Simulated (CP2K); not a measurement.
# SiO (SMILES O=[Si]): GFN1-xTB

What is the vertical singlet–triplet gap of SiO at GFN1-xTB? 

The calculation is run with CP2K 2026.2.

3 further runs of the same task are left out: 2 that didn't finish, 1 set aside as unsound or not needed.

**Experimental background.**

The adiabatic ionisation energy of gaseous SiO is estimated as $11.59 \pm 0.01$ eV from 1+1 REMPI of a laser-ablated plume in a Paul trap, allowing for a lowering of the threshold by the trap field of at most about 17 meV [1]. An earlier photoelectron value, quoted in the same work, is $11.61 \pm 0.01$ eV [1]. The two agree within their uncertainties, though the photoelectron value is reported to disagree with an earlier fit to a Rydberg series [1].

The $A\,^1\Pi \leftarrow X\,^1\Sigma^+$ absorption of SiO in solid neon is a vibrational progression that starts at about 235 nm at 6 K [2] and extends to shorter wavelengths. A very weak progression from laser-vaporised $\mathrm{Mg_2SiO_4}$, also in neon, originates at 234 nm at 6.3 K [3]. In the gas, REMPI places the (5,0) band at 213.977 nm and the (6,0) band at 210.47 nm [1]. These are origins and single vibronic bands, not vertical excitation energies.

The Si–O stretching fundamental in solid neon lies at 1228 $\mathrm{cm^{-1}}$ at 6.3 K [3]; a second study, at 6.5 K, finds 1228.5 $\mathrm{cm^{-1}}$ in one experiment and 1228.0 $\mathrm{cm^{-1}}$ in the others [4]. Anharmonicity puts the harmonic wavenumber of the free molecule roughly 12 $\mathrm{cm^{-1}}$ above its fundamental.

Sources

[1] "IP determination and 1+1 REMPI spectrum of SiO at 210-220 nm with implications for SiO$^{+}$ ion trap loading" (2017, arXiv:1710.08905)
[2] "Formation of silicon oxide grains at low temperature" (2013, arXiv:1312.5517)
[3] "Cold condensation of dust in the ISM" (2015, arXiv:1502.00388)
[4] "Separate silicate and carbonaceous solids formed from mixed atomic and molecular species diffusing in neon ice" (2020, arXiv:2002.10728)

The runs below aren't set against these values.

## (1) The molecule

SiO has 2 atoms, charge 0, and is taken as a singlet. As SMILES, `O=[Si]`. Geometry: relaxed at PBE0-D4/def2-TZVP.

Bond lengths: O1–Si2 1.509 Å.

## (2) A single-point energy at GFN1-xTB

mol.inp reads:

```
&GLOBAL
 PROJECT mol
 RUN_TYPE ENERGY
 PRINT_LEVEL MEDIUM
&END GLOBAL

&FORCE_EVAL
 METHOD QS
 &DFT
  CHARGE 0
  MULTIPLICITY 1
  &QS
   METHOD XTB
   EPS_DEFAULT 1.0E-10
   &XTB
    GFN_TYPE 1
    CHECK_ATOMIC_CHARGES F
   &END XTB
  &END QS
  &POISSON
   PERIODIC NONE
   POISSON_SOLVER ANALYTIC
  &END POISSON
  ! self-consistent field
  &SCF
   SCF_GUESS ATOMIC
   EPS_SCF 1.0E-06
   MAX_SCF 50
   &OT ON
    MINIMIZER DIIS
    PRECONDITIONER FULL_SINGLE_INVERSE
   &END OT
   &OUTER_SCF
    EPS_SCF 1.0E-06
    MAX_SCF 10
   &END OUTER_SCF
  &END SCF
  &PRINT
   &MOMENTS
    PERIODIC F
    REFERENCE COM
    MAX_MOMENT 1
   &END MOMENTS
   &MO_CUBES
    NLUMO 5
    NHOMO -1
    WRITE_CUBE F
   &END MO_CUBES
   &HIRSHFELD OFF
   &END HIRSHFELD
  &END PRINT
 &END DFT
 ! structure
 &SUBSYS
  ! vacuum box
  &CELL
   ABC [angstrom] 17.3 16.5 16.6
   PERIODIC NONE
  &END CELL
  &COORD
   O     -0.640700     0.231500    -0.324000
   Si     0.640700    -0.231500     0.324000
  &END COORD
  &TOPOLOGY
   &CENTER_COORDINATES
   &END CENTER_COORDINATES
  &END TOPOLOGY
 &END SUBSYS
&END FORCE_EVAL
```

Launch:

```
OMP_NUM_THREADS=1 cp2k.psmp mol.inp > mol.out
```

Output:

```text
CP2K| version string:                                       CP2K version 2026.2
[...]
 GLOBAL| Method name                                                        CP2K
[...]
 GLOBAL| Run type                                                         ENERGY
[...]
                             - Atoms:                                          2
[...]
                             - Spherical basis functions:                     13
[...]
 Number of electrons:                                                         10
[...]
     1 OT DIIS     0.80E-01    0.0     0.38823862        -6.3292619442 -6.33E+00
[...]
    12 OT DIIS     0.80E-01    0.0     0.00000039        -6.5833455142 -9.15E-12
  *** SCF run converged in    12 steps ***
[...]
 TB_DIPOLE| Moment [Debye]          3.04287499      -1.09946240       1.53877243
 TB_DIPOLE| Derivative [a.u.]       0.00000000       0.00000000       0.00000000
[...]
 ENERGY| Total FORCE_EVAL ( QS ) energy [hartree]             -6.583345514238411
[...]
```

Wall time 0.58 s (1 thread of Arm Neoverse N1, shared host); peak memory 0.15 GiB.

## (3) The triplet at the same level

calc.inp reads:

```
&GLOBAL
 PROJECT calc
 RUN_TYPE ENERGY
 PRINT_LEVEL MEDIUM
&END GLOBAL
&FORCE_EVAL
 METHOD Quickstep
 &DFT
  MULTIPLICITY 3
  UKS T
  &QS
   METHOD XTB
   EPS_DEFAULT 1.0E-10
   &XTB
    GFN_TYPE 1
    CHECK_ATOMIC_CHARGES F
   &END XTB
  &END QS
  &POISSON
   PERIODIC NONE
   POISSON_SOLVER ANALYTIC
  &END POISSON
  &SCF
   SCF_GUESS ATOMIC
   EPS_SCF 1.0E-06
   MAX_SCF 50
   &OT
    MINIMIZER DIIS
    PRECONDITIONER FULL_SINGLE_INVERSE
   &END OT
   &OUTER_SCF
    EPS_SCF 1.0E-06
    MAX_SCF 10
   &END OUTER_SCF
  &END SCF
  &PRINT
   &MOMENTS
    PERIODIC F
    REFERENCE COM
    MAX_MOMENT 1
   &END MOMENTS
   &MO_CUBES
    NLUMO 5
    NHOMO -1
    WRITE_CUBE F
   &END MO_CUBES
   &HIRSHFELD OFF
   &END HIRSHFELD
  &END PRINT
 &END DFT
 &SUBSYS
  &CELL
   ABC 17.3 16.5 16.6
   PERIODIC NONE
  &END CELL
  &COORD
   O     -0.640700     0.231500    -0.324000
   Si     0.640700    -0.231500     0.324000
  &END COORD
  &TOPOLOGY
   &CENTER_COORDINATES
   &END CENTER_COORDINATES
  &END TOPOLOGY
 &END SUBSYS
&END FORCE_EVAL
```

Launch:

```
OMP_NUM_THREADS=1 cp2k.psmp calc.inp > calc.out
```

Output:

```text
CP2K| version string:                                       CP2K version 2026.2
[...]
 GLOBAL| Method name                                                        CP2K
[...]
 GLOBAL| Run type                                                         ENERGY
[...]
                             - Atoms:                                          2
[...]
                             - Spherical basis functions:                     13
[...]
 Number of electrons:                                                          6
[...]
     1 OT DIIS     0.80E-01    0.0     0.19837019        -6.1360774895 -6.14E+00
[...]
    17 OT DIIS     0.80E-01    0.0     0.00000038        -6.4019833670 -2.14E-11
  *** SCF run converged in    17 steps ***
[...]
 TB_DIPOLE| Moment [Debye]          2.44325446      -0.88280538       1.23554619
 TB_DIPOLE| Derivative [a.u.]       0.00000000       0.00000000       0.00000000
[...]
 ENERGY| Total FORCE_EVAL ( QS ) energy [hartree]             -6.401983366974139
[...]
```

Wall time 0.82 s (1 thread of Arm Neoverse N1, shared host); peak memory 0.15 GiB.

## (4) What came out

At GFN1-xTB:

| quantity | value |
| --- | --- |
| singlet: total energy | -6.58335 Eh |
| singlet: dipole moment (from atomic charges alone) | 3.58 D |
| singlet: HOMO energy | -11.08 eV |
| singlet: dispersion energy | -0.60 kJ/mol |
| triplet: total energy | -6.40198 Eh |
| triplet: dipole moment (from atomic charges alone) | 2.88 D |
| triplet: HOMO energy (highest over α and β) | -6.97 eV |
| triplet: dispersion energy | -0.60 kJ/mol |
| vertical energy of the triplet above the singlet | 4.935 eV |

In words: The method runs without spin polarisation, so open shells lack the exchange term that lowers high spin: such gaps come out too high and can have the wrong sign. At this shape the triplet lies 4.94 eV (114 kcal/mol) above the singlet. The dipole (singlet) comes from point charges on the atoms alone, without atomic dipoles, so it is partial. The dipole (triplet) comes from point charges on the atoms alone, without atomic dipoles, so it is partial.
